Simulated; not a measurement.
**Question.** MgS (rock salt, Fm-3m) is relaxed with the unnamed program at the PBE level (PAW). What lattice parameters of the conventional cell result?

**Answer.** a = 5.230 Å.

**Question.** Is it a metal or does it have a gap at this level?

**Answer.** A gap of 2.76 eV, indirect.

Measured, for comparison: a (Å) 5.188 [static lattice; 0 K; as given in Tamar Goldzak, Xiao Wang, Hong-Zhou Ye et al., The Journal of Chemical Physics (2022), arXiv:2208.04865] against 5.230. The calculation is for a static lattice.

Symmetry was held in the PBE relaxation.

Potentials: the later of the program's two PAW sets.
